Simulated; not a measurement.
**H2ClO (doublet): wB97M-V, B2PLYP over a scan of the distance O1–H3 along a hydrogen transfer, cc-pVDZ**

How well do these functionals follow the top wave-function level for H2ClO (doublet) over a scan of the distance O1–H3 along a hydrogen transfer?

Method: cc-pVDZ, all electrons in the functionals, frozen cores in the correlation of double hybrids and RPA; program: unnamed code, Gaussian basis.

The runs, in order: wB97M-V, B2PLYP, at 0.892 Å; 0.960 Å; 1.048 Å; 1.137 Å; 1.226 Å; 1.315 Å; 1.403 Å; 1.492 Å; 1.581 Å.

11 further runs of the same task are left out: 3 for a known fault of the program, 1 for a mislabelled method, 7 that didn't finish.

## 1. What is computed

The geometry derives from fragments relaxed apart (PBE0/def2-TZVP) and kept rigid, so it is no stationary point. A hydrogen atom is moved between rigid fragments.

4 atoms, charge 0, spin multiplicity 2.

Atoms are counted from 1 here; the program's logs count them from 0.

Bond lengths: O1–H2 0.960 Å, O1–H3 0.960 Å. Angles: H2–O1–H3 105.1°.

No dispersion term is added; wB97M-V holds VV10 nonlocal correlation.

The geometry shown and the zero of energy belong to the point 0.960 Å. The yardstick, UCCSDT(Q), and other wave-function levels (R restricted, U unrestricted, valence and pair active spaces) come from earlier runs.

## 2. wB97M-V, 0.892 Å

The input, in.yaml:

```yaml
crystal:
  periodic: [false, false, false]
  atoms:
    - {symbol: O, position_ang: [-0.893423, -0.231644, 0.000000]}
    - {symbol: H, position_ang: [-1.142732, 0.694932, 0.000000]}
    - {symbol: H, position_ang: [-0.001423, -0.231644, 0.000000]}
    - {symbol: Cl, position_ang: [2.037577, -0.231644, 0.000000]}
basis:
  gaussian: {orbitals: cc-pVDZ}
magnetization: {spin_polarized: true, initial_magnetization: 1}
hamiltonian: {xc: {name: wB97M-V}}
output: {orbitals: {seedname: orbitals}}
```

Run with:

```sh
> dft run in.yaml --threads 1 --pin off --events-out ev --progress --plain --max-ram 2393MiB
```

The log of the run (excerpt; [...] marks lines left out):

```text
Functional definition: wB97M-V
  name "wB97M-V"
  cite "Mardirossian & Head-Gordon, J. Chem. Phys. 144, 214110 (2016) doi:10.1063/1.4952647"
  cite "Becke, J. Chem. Phys. 107, 8554 (1997) doi:10.1063/1.475007"
  cite "Vydrov & Van Voorhis, J. Chem. Phys. 133, 244103 (2010) doi:10.1063/1.3521275"
  # Of w^i u^j: cxij and so on, Table III.
[...]
  gx(w, u) = 1 - cx + cx01*u + cx10*w
  gss(w, u) = css00 + css04*u^4 + css10*w + css20*w^2 + css43*w^4*u^3
  gos(w, u) = cos00 + cos10*w + (cos20 + cos21*u)*w^2 + (cos60 + cos61*u)*w^6
[...]
      + integral(e_c_pw_mod_opposite_spin*gos(b97_w_opposite, b97_u_opposite)) + vv10(b, c)
409 factors; integrals over basis functions are off by at most 1.6e-3 eV
104 factors; integrals over basis functions are off by at most 3.6e-5 eV
[...]
mean field -14598.84334793 eV, -536.4975975851 hartree, gradient 7.6e-6 eV, S^2 0.751371; 4 other end points of the search recorded, 0 dependent functions left out
reference -14598.84337122 eV, -536.4975984408 hartree; 14, 13 occupied and 28, 29 virtual orbitals, 409 factors
Total energy: -14598.84337122 eV, -536.4975984408 hartree
```

Run time: 9.5 s. Hardware: 1 thread of Arm Neoverse V2, shared host.

From the report: ⟨S²⟩ of the determinant 0.751 (pure doublet: 0.75).

## 3. wB97M-V, 0.960 Å

The input, in.yaml:

```yaml
crystal:
  periodic: [false, false, false]
  atoms:
    - {symbol: O, position_ang: [-0.910305, -0.231644, 0.000000]}
    - {symbol: H, position_ang: [-1.159614, 0.694932, 0.000000]}
    - {symbol: H, position_ang: [0.049224, -0.231644, 0.000000]}
    - {symbol: Cl, position_ang: [2.020695, -0.231644, 0.000000]}
basis:
  gaussian: {orbitals: cc-pVDZ}
magnetization: {spin_polarized: true, initial_magnetization: 1}
hamiltonian: {xc: {name: wB97M-V}}
output: {orbitals: {seedname: orbitals}}
```

Launched as before.

The log of the run (excerpt; [...] marks lines left out):

```text
Functional definition: wB97M-V
  name "wB97M-V"
  cite "Mardirossian & Head-Gordon, J. Chem. Phys. 144, 214110 (2016) doi:10.1063/1.4952647"
  cite "Becke, J. Chem. Phys. 107, 8554 (1997) doi:10.1063/1.475007"
  cite "Vydrov & Van Voorhis, J. Chem. Phys. 133, 244103 (2010) doi:10.1063/1.3521275"
  # Of w^i u^j: cxij and so on, Table III.
[...]
  gx(w, u) = 1 - cx + cx01*u + cx10*w
  gss(w, u) = css00 + css04*u^4 + css10*w + css20*w^2 + css43*w^4*u^3
  gos(w, u) = cos00 + cos10*w + (cos20 + cos21*u)*w^2 + (cos60 + cos61*u)*w^6
[...]
      + integral(e_c_pw_mod_opposite_spin*gos(b97_w_opposite, b97_u_opposite)) + vv10(b, c)
410 factors; integrals over basis functions are off by at most 1.4e-3 eV
104 factors; integrals over basis functions are off by at most 3.6e-5 eV
[...]
mean field -14598.97375698 eV, -536.5023900293 hartree, gradient 8.5e-6 eV, S^2 0.751722; 8 other end points of the search recorded, 0 dependent functions left out
reference -14598.97378027 eV, -536.5023908850 hartree; 14, 13 occupied and 28, 29 virtual orbitals, 410 factors
Total energy: -14598.97378027 eV, -536.5023908850 hartree
```

Wall time 31 s (1 thread of Arm Neoverse V2, shared host).

From the report: ⟨S²⟩ of the determinant 0.752 (pure doublet: 0.75).

## 4. wB97M-V, 1.048 Å

The input, in.yaml:

```yaml
crystal:
  periodic: [false, false, false]
  atoms:
    - {symbol: O, position_ang: [-0.932423, -0.231644, 0.000000]}
    - {symbol: H, position_ang: [-1.181732, 0.694932, 0.000000]}
    - {symbol: H, position_ang: [0.115577, -0.231644, 0.000000]}
    - {symbol: Cl, position_ang: [1.998577, -0.231644, 0.000000]}
basis:
  gaussian: {orbitals: cc-pVDZ}
magnetization: {spin_polarized: true, initial_magnetization: 1}
hamiltonian: {xc: {name: wB97M-V}}
output: {forces: true, orbitals: {seedname: orbitals}}
```

The command is unchanged.

The log of the run (excerpt; [...] marks lines left out):

```text
Functional definition: wB97M-V
  name "wB97M-V"
  cite "Mardirossian & Head-Gordon, J. Chem. Phys. 144, 214110 (2016) doi:10.1063/1.4952647"
  cite "Becke, J. Chem. Phys. 107, 8554 (1997) doi:10.1063/1.475007"
  cite "Vydrov & Van Voorhis, J. Chem. Phys. 133, 244103 (2010) doi:10.1063/1.3521275"
  # Of w^i u^j: cxij and so on, Table III.
[...]
  gx(w, u) = 1 - cx + cx01*u + cx10*w
  gss(w, u) = css00 + css04*u^4 + css10*w + css20*w^2 + css43*w^4*u^3
  gos(w, u) = cos00 + cos10*w + (cos20 + cos21*u)*w^2 + (cos60 + cos61*u)*w^6
[...]
      + integral(e_c_pw_mod_opposite_spin*gos(b97_w_opposite, b97_u_opposite)) + vv10(b, c)
410 factors; integrals over basis functions are off by at most 1.6e-3 eV
104 factors; integrals over basis functions are off by at most 3.5e-5 eV
[...]
mean field -14598.84988345 eV, -536.4978377610 hartree, gradient 3.3e-8 eV, S^2 0.754264; 5 other end points of the search recorded, 0 dependent functions left out
[...]
reference -14598.84990664 eV, -536.4978386131 hartree; 14, 13 occupied and 28, 29 virtual orbitals, 410 factors
Total energy: -14598.84990664 eV, -536.4978386131 hartree
Atom 0 at    -0.932423    -0.231644     0.000000 Å, force     2.323671    -0.640531     0.000000 eV/Å
Atom 1 at    -1.181732     0.694932     0.000000 Å, force     0.115388     0.558986    -0.000000 eV/Å
Atom 2 at     0.115577    -0.231644     0.000000 Å, force    -2.657144    -0.003859     0.000000 eV/Å
Atom 3 at     1.998577    -0.231644     0.000000 Å, force     0.218085     0.085405     0.000000 eV/Å
Dipole moment:     0.096413     0.312492    -0.000000 e Å
```

Wall time 19 s (1 thread of Arm Neoverse V2, shared host).

From the report: ⟨S²⟩ of the determinant 0.754 (pure doublet: 0.75).

From 0.960 Å: +2.9 kcal/mol.

## 5. wB97M-V, 1.137 Å

The input, in.yaml:

```yaml
crystal:
  periodic: [false, false, false]
  atoms:
    - {symbol: O, position_ang: [-0.954673, -0.231644, 0.000000]}
    - {symbol: H, position_ang: [-1.203982, 0.694932, 0.000000]}
    - {symbol: H, position_ang: [0.182327, -0.231644, 0.000000]}
    - {symbol: Cl, position_ang: [1.976327, -0.231644, 0.000000]}
basis:
  gaussian: {orbitals: cc-pVDZ}
magnetization: {spin_polarized: true, initial_magnetization: 1}
hamiltonian: {xc: {name: wB97M-V}}
output: {forces: true, orbitals: {seedname: orbitals}}
```

The command is unchanged.

The log of the run (excerpt; [...] marks lines left out):

```text
Functional definition: wB97M-V
  name "wB97M-V"
  cite "Mardirossian & Head-Gordon, J. Chem. Phys. 144, 214110 (2016) doi:10.1063/1.4952647"
  cite "Becke, J. Chem. Phys. 107, 8554 (1997) doi:10.1063/1.475007"
  cite "Vydrov & Van Voorhis, J. Chem. Phys. 133, 244103 (2010) doi:10.1063/1.3521275"
  # Of w^i u^j: cxij and so on, Table III.
[...]
  gx(w, u) = 1 - cx + cx01*u + cx10*w
  gss(w, u) = css00 + css04*u^4 + css10*w + css20*w^2 + css43*w^4*u^3
  gos(w, u) = cos00 + cos10*w + (cos20 + cos21*u)*w^2 + (cos60 + cos61*u)*w^6
[...]
      + integral(e_c_pw_mod_opposite_spin*gos(b97_w_opposite, b97_u_opposite)) + vv10(b, c)
412 factors; integrals over basis functions are off by at most 1.4e-3 eV
104 factors; integrals over basis functions are off by at most 3.4e-5 eV
[...]
mean field -14598.56587316 eV, -536.4874005754 hartree, gradient 4.1e-6 eV, S^2 0.758799; 5 other end points of the search recorded, 0 dependent functions left out
[...]
reference -14598.56589630 eV, -536.4874014256 hartree; 14, 13 occupied and 28, 29 virtual orbitals, 412 factors
Total energy: -14598.56589630 eV, -536.4874014256 hartree
Atom 0 at    -0.954673    -0.231644     0.000000 Å, force     3.474225    -0.788771    -0.000000 eV/Å
Atom 1 at    -1.203982     0.694932     0.000000 Å, force     0.122677     0.699474     0.000000 eV/Å
Atom 2 at     0.182327    -0.231644     0.000000 Å, force    -3.392522    -0.014674     0.000000 eV/Å
Atom 3 at     1.976327    -0.231644     0.000000 Å, force    -0.204380     0.103971     0.000000 eV/Å
Dipole moment:    -0.003587     0.314388     0.000000 e Å
```

Wall time 14 s (1 thread of Arm Neoverse V2, shared host).

From the report: ⟨S²⟩ of the determinant 0.759 (pure doublet: 0.75).

From 0.960 Å: +9.4 kcal/mol.

## 6. wB97M-V, 1.226 Å

The input, in.yaml:

```yaml
crystal:
  periodic: [false, false, false]
  atoms:
    - {symbol: O, position_ang: [-0.976923, -0.231644, 0.000000]}
    - {symbol: H, position_ang: [-1.226232, 0.694932, 0.000000]}
    - {symbol: H, position_ang: [0.249077, -0.231644, 0.000000]}
    - {symbol: Cl, position_ang: [1.954077, -0.231644, 0.000000]}
basis:
  gaussian: {orbitals: cc-pVDZ}
magnetization: {spin_polarized: true, initial_magnetization: 1}
hamiltonian: {xc: {name: wB97M-V}}
output: {orbitals: {seedname: orbitals}}
```

Launched as before.

The log of the run (excerpt; [...] marks lines left out):

```text
Functional definition: wB97M-V
  name "wB97M-V"
  cite "Mardirossian & Head-Gordon, J. Chem. Phys. 144, 214110 (2016) doi:10.1063/1.4952647"
  cite "Becke, J. Chem. Phys. 107, 8554 (1997) doi:10.1063/1.475007"
  cite "Vydrov & Van Voorhis, J. Chem. Phys. 133, 244103 (2010) doi:10.1063/1.3521275"
  # Of w^i u^j: cxij and so on, Table III.
[...]
  gx(w, u) = 1 - cx + cx01*u + cx10*w
  gss(w, u) = css00 + css04*u^4 + css10*w + css20*w^2 + css43*w^4*u^3
  gos(w, u) = cos00 + cos10*w + (cos20 + cos21*u)*w^2 + (cos60 + cos61*u)*w^6
[...]
      + integral(e_c_pw_mod_opposite_spin*gos(b97_w_opposite, b97_u_opposite)) + vv10(b, c)
414 factors; integrals over basis functions are off by at most 1.7e-3 eV
104 factors; integrals over basis functions are off by at most 3.3e-5 eV
[...]
mean field -14598.29829223 eV, -536.4775671575 hartree, gradient 7.5e-6 eV, S^2 0.765287; 5 other end points of the search recorded, 0 dependent functions left out
reference -14598.29831529 eV, -536.4775680047 hartree; 14, 13 occupied and 28, 29 virtual orbitals, 414 factors
Total energy: -14598.29831529 eV, -536.4775680047 hartree
```

It took 13 s on 1 thread of Arm Neoverse V2, shared host.

From the report: ⟨S²⟩ of the determinant 0.765 (pure doublet: 0.75).

From 0.960 Å: +15.6 kcal/mol.

## 7. wB97M-V, 1.315 Å

The input, in.yaml:

```yaml
crystal:
  periodic: [false, false, false]
  atoms:
    - {symbol: O, position_ang: [-0.999173, -0.231644, 0.000000]}
    - {symbol: H, position_ang: [-1.248482, 0.694932, 0.000000]}
    - {symbol: H, position_ang: [0.315827, -0.231644, 0.000000]}
    - {symbol: Cl, position_ang: [1.931827, -0.231644, 0.000000]}
basis:
  gaussian: {orbitals: cc-pVDZ}
magnetization: {spin_polarized: true, initial_magnetization: 1}
hamiltonian: {xc: {name: wB97M-V}}
output: {forces: true, orbitals: {seedname: orbitals}}
```

Same command.

The log of the run (excerpt; [...] marks lines left out):

```text
Functional definition: wB97M-V
  name "wB97M-V"
  cite "Mardirossian & Head-Gordon, J. Chem. Phys. 144, 214110 (2016) doi:10.1063/1.4952647"
  cite "Becke, J. Chem. Phys. 107, 8554 (1997) doi:10.1063/1.475007"
  cite "Vydrov & Van Voorhis, J. Chem. Phys. 133, 244103 (2010) doi:10.1063/1.3521275"
  # Of w^i u^j: cxij and so on, Table III.
[...]
  gx(w, u) = 1 - cx + cx01*u + cx10*w
  gss(w, u) = css00 + css04*u^4 + css10*w + css20*w^2 + css43*w^4*u^3
  gos(w, u) = cos00 + cos10*w + (cos20 + cos21*u)*w^2 + (cos60 + cos61*u)*w^6
[...]
      + integral(e_c_pw_mod_opposite_spin*gos(b97_w_opposite, b97_u_opposite)) + vv10(b, c)
413 factors; integrals over basis functions are off by at most 1.5e-3 eV
104 factors; integrals over basis functions are off by at most 3.2e-5 eV
[...]
mean field -14598.17192915 eV, -536.4729233999 hartree, gradient 2.2e-6 eV, S^2 0.767051; 6 other end points of the search recorded, 0 dependent functions left out
[...]
reference -14598.17195211 eV, -536.4729242438 hartree; 14, 13 occupied and 28, 29 virtual orbitals, 413 factors
Total energy: -14598.17195211 eV, -536.4729242438 hartree
Atom 0 at    -0.999173    -0.231644     0.000000 Å, force     2.321484    -0.867627     0.000000 eV/Å
Atom 1 at    -1.248482     0.694932     0.000000 Å, force    -0.127724     0.948853    -0.000000 eV/Å
Atom 2 at     0.315827    -0.231644     0.000000 Å, force    -0.410140    -0.220474    -0.000000 eV/Å
Atom 3 at     1.931827    -0.231644     0.000000 Å, force    -1.783620     0.139248     0.000000 eV/Å
Dipole moment:    -0.314267     0.322891     0.000000 e Å
```

Run time: 15 s. Hardware: 1 thread of Arm Neoverse V2, shared host.

From the report: ⟨S²⟩ of the determinant 0.767 (pure doublet: 0.75).

From 0.960 Å: +18.5 kcal/mol.

## 8. wB97M-V, 1.403 Å

The input, in.yaml:

```yaml
crystal:
  periodic: [false, false, false]
  atoms:
    - {symbol: O, position_ang: [-1.021173, -0.231644, 0.000000]}
    - {symbol: H, position_ang: [-1.270482, 0.694932, 0.000000]}
    - {symbol: H, position_ang: [0.381827, -0.231644, 0.000000]}
    - {symbol: Cl, position_ang: [1.909827, -0.231644, 0.000000]}
basis:
  gaussian: {orbitals: cc-pVDZ}
magnetization: {spin_polarized: true, initial_magnetization: 1}
hamiltonian: {xc: {name: wB97M-V}}
output: {forces: true, orbitals: {seedname: orbitals}}
```

Launched as before.

The log of the run (excerpt; [...] marks lines left out):

```text
Functional definition: wB97M-V
  name "wB97M-V"
  cite "Mardirossian & Head-Gordon, J. Chem. Phys. 144, 214110 (2016) doi:10.1063/1.4952647"
  cite "Becke, J. Chem. Phys. 107, 8554 (1997) doi:10.1063/1.475007"
  cite "Vydrov & Van Voorhis, J. Chem. Phys. 133, 244103 (2010) doi:10.1063/1.3521275"
  # Of w^i u^j: cxij and so on, Table III.
[...]
  gx(w, u) = 1 - cx + cx01*u + cx10*w
  gss(w, u) = css00 + css04*u^4 + css10*w + css20*w^2 + css43*w^4*u^3
  gos(w, u) = cos00 + cos10*w + (cos20 + cos21*u)*w^2 + (cos60 + cos61*u)*w^6
[...]
      + integral(e_c_pw_mod_opposite_spin*gos(b97_w_opposite, b97_u_opposite)) + vv10(b, c)
410 factors; integrals over basis functions are off by at most 1.5e-3 eV
104 factors; integrals over basis functions are off by at most 3.1e-5 eV
[...]
mean field -14598.23880082 eV, -536.4753808884 hartree, gradient 2.2e-7 eV, S^2 0.754629; 8 other end points of the search recorded, 0 dependent functions left out
[...]
reference -14598.23882368 eV, -536.4753817287 hartree; 14, 13 occupied and 28, 29 virtual orbitals, 410 factors
WARN: the results are in doubt because the forces break the atoms' symmetry
Total energy: -14598.23882368 eV, -536.4753817287 hartree
Atom 0 at    -1.021173    -0.231644     0.000000 Å, force     0.548468    -1.066213    -0.193553 eV/Å
Atom 1 at    -1.270482     0.694932     0.000000 Å, force    -0.291455     1.159565    -0.000000 eV/Å
Atom 2 at     0.381827    -0.231644     0.000000 Å, force     2.015585    -0.191524     0.371273 eV/Å
Atom 3 at     1.909827    -0.231644     0.000000 Å, force    -2.272598     0.098172    -0.177720 eV/Å
Dipole moment:    -0.725273     0.345644     0.023424 e Å
In doubt: the forces break the atoms' symmetry
```

Run time: 18 s. Hardware: 1 thread of Arm Neoverse V2, shared host.

From the report: ⟨S²⟩ of the determinant 0.755 (pure doublet: 0.75). Mind the lines of doubt at the end of the log.

From 0.960 Å: +16.9 kcal/mol.

## 9. wB97M-V, 1.492 Å

The input, in.yaml:

```yaml
crystal:
  periodic: [false, false, false]
  atoms:
    - {symbol: O, position_ang: [-1.043423, -0.231644, 0.000000]}
    - {symbol: H, position_ang: [-1.292732, 0.694932, 0.000000]}
    - {symbol: H, position_ang: [0.448577, -0.231644, 0.000000]}
    - {symbol: Cl, position_ang: [1.887577, -0.231644, 0.000000]}
basis:
  gaussian: {orbitals: cc-pVDZ}
magnetization: {spin_polarized: true, initial_magnetization: 1}
hamiltonian: {xc: {name: wB97M-V}}
output: {forces: true, orbitals: {seedname: orbitals}}
```

Launched as before.

The log of the run (excerpt; [...] marks lines left out):

```text
Functional definition: wB97M-V
  name "wB97M-V"
  cite "Mardirossian & Head-Gordon, J. Chem. Phys. 144, 214110 (2016) doi:10.1063/1.4952647"
  cite "Becke, J. Chem. Phys. 107, 8554 (1997) doi:10.1063/1.475007"
  cite "Vydrov & Van Voorhis, J. Chem. Phys. 133, 244103 (2010) doi:10.1063/1.3521275"
  # Of w^i u^j: cxij and so on, Table III.
[...]
  gx(w, u) = 1 - cx + cx01*u + cx10*w
  gss(w, u) = css00 + css04*u^4 + css10*w + css20*w^2 + css43*w^4*u^3
  gos(w, u) = cos00 + cos10*w + (cos20 + cos21*u)*w^2 + (cos60 + cos61*u)*w^6
[...]
      + integral(e_c_pw_mod_opposite_spin*gos(b97_w_opposite, b97_u_opposite)) + vv10(b, c)
410 factors; integrals over basis functions are off by at most 1.5e-3 eV
104 factors; integrals over basis functions are off by at most 3.0e-5 eV
[...]
mean field -14598.45825534 eV, -536.4834456935 hartree, gradient 2.5e-6 eV, S^2 0.752513; 1 other end points of the search recorded, 0 dependent functions left out
[...]
reference -14598.45827821 eV, -536.4834465336 hartree; 14, 13 occupied and 28, 29 virtual orbitals, 410 factors
Total energy: -14598.45827821 eV, -536.4834465336 hartree
Atom 0 at    -1.043423    -0.231644     0.000000 Å, force    -0.270075    -1.161223     0.000000 eV/Å
Atom 1 at    -1.292732     0.694932     0.000000 Å, force    -0.348920     1.230084    -0.000000 eV/Å
Atom 2 at     0.448577    -0.231644     0.000000 Å, force     2.314538    -0.128701    -0.000000 eV/Å
Atom 3 at     1.887577    -0.231644     0.000000 Å, force    -1.695542     0.059840    -0.000000 eV/Å
Dipole moment:    -0.841587     0.353808    -0.000000 e Å
```

Run time: 7.5 s. Hardware: 1 thread of Arm Neoverse V2, shared host.

From the report: ⟨S²⟩ of the determinant 0.753 (pure doublet: 0.75).

From 0.960 Å: +11.9 kcal/mol.

## 10. wB97M-V, 1.581 Å

The input, in.yaml:

```yaml
crystal:
  periodic: [false, false, false]
  atoms:
    - {symbol: O, position_ang: [-1.065673, -0.231644, 0.000000]}
    - {symbol: H, position_ang: [-1.314982, 0.694932, 0.000000]}
    - {symbol: H, position_ang: [0.515327, -0.231644, 0.000000]}
    - {symbol: Cl, position_ang: [1.865327, -0.231644, 0.000000]}
basis:
  gaussian: {orbitals: cc-pVDZ}
magnetization: {spin_polarized: true, initial_magnetization: 1}
hamiltonian: {xc: {name: wB97M-V}}
output: {orbitals: {seedname: orbitals}}
```

The command is unchanged.

The log of the run (excerpt; [...] marks lines left out):

```text
Functional definition: wB97M-V
  name "wB97M-V"
  cite "Mardirossian & Head-Gordon, J. Chem. Phys. 144, 214110 (2016) doi:10.1063/1.4952647"
  cite "Becke, J. Chem. Phys. 107, 8554 (1997) doi:10.1063/1.475007"
  cite "Vydrov & Van Voorhis, J. Chem. Phys. 133, 244103 (2010) doi:10.1063/1.3521275"
  # Of w^i u^j: cxij and so on, Table III.
[...]
  gx(w, u) = 1 - cx + cx01*u + cx10*w
  gss(w, u) = css00 + css04*u^4 + css10*w + css20*w^2 + css43*w^4*u^3
  gos(w, u) = cos00 + cos10*w + (cos20 + cos21*u)*w^2 + (cos60 + cos61*u)*w^6
[...]
      + integral(e_c_pw_mod_opposite_spin*gos(b97_w_opposite, b97_u_opposite)) + vv10(b, c)
412 factors; integrals over basis functions are off by at most 1.5e-3 eV
104 factors; integrals over basis functions are off by at most 2.8e-5 eV
[...]
mean field -14598.61347543 eV, -536.4891499264 hartree, gradient 6.6e-6 eV, S^2 0.752391; 1 other end points of the search recorded, 0 dependent functions left out
reference -14598.61349828 eV, -536.4891507662 hartree; 14, 13 occupied and 28, 29 virtual orbitals, 412 factors
Total energy: -14598.61349828 eV, -536.4891507662 hartree
```

Wall time 7 s (1 thread of Arm Neoverse V2, shared host).

From the report: ⟨S²⟩ of the determinant 0.752 (pure doublet: 0.75).

From 0.960 Å: +8.3 kcal/mol.

## 11. B2PLYP, 0.892 Å

The input, in.yaml:

```yaml
crystal:
  periodic: [false, false, false]
  atoms:
    - {symbol: O, position_ang: [-0.893423, -0.231644, 0.000000]}
    - {symbol: H, position_ang: [-1.142732, 0.694932, 0.000000]}
    - {symbol: H, position_ang: [-0.001423, -0.231644, 0.000000]}
    - {symbol: Cl, position_ang: [2.037577, -0.231644, 0.000000]}
basis:
  gaussian: {orbitals: cc-pVDZ}
magnetization: {spin_polarized: true, initial_magnetization: 1}
hamiltonian: {xc: {name: B2PLYP}}
correlation: {electrons: outside_noble_gas}
```

Same command.

The log of the run (excerpt; [...] marks lines left out):

```text
Functional definition: B2PLYP
  name "B2PLYP"
  cite "Grimme, J. Chem. Phys. 124, 034108 (2006) doi:10.1063/1.2148954"
  cite "Becke, Phys. Rev. A 38, 3098 (1988) doi:10.1103/PhysRevA.38.3098"
  cite "Lee, Yang & Parr, Phys. Rev. B 37, 785 (1988) doi:10.1103/PhysRevB.37.785"
[...]
409 factors; integrals over basis functions are off by at most 1.6e-3 eV
[...]
mean field -14591.86805541 eV, -536.2412603129 hartree, gradient 2.6e-8 eV, S^2 0.753281; 4 other end points of the search recorded, 0 dependent functions left out
6 core orbitals not correlated: weight in the atoms' cores, before any rotation towards them, 1.000 or more for the frozen orbitals, at most 0.000 for the correlated occupied ones
reference -14591.86815726 eV, -536.2412640559 hartree; 8, 7 occupied and 28, 29 virtual orbitals, 409 factors
second order -10.17800269 eV of doubles, -0.00000000 eV of singles
Total energy: -14594.61621799 eV, -536.3422534249 hartree
```

It took 4.9 s on 1 thread of Arm Neoverse V2, shared host.

From the report: ⟨S²⟩ of the determinant 0.753 (pure doublet: 0.75).

[end of part 1 of 2]
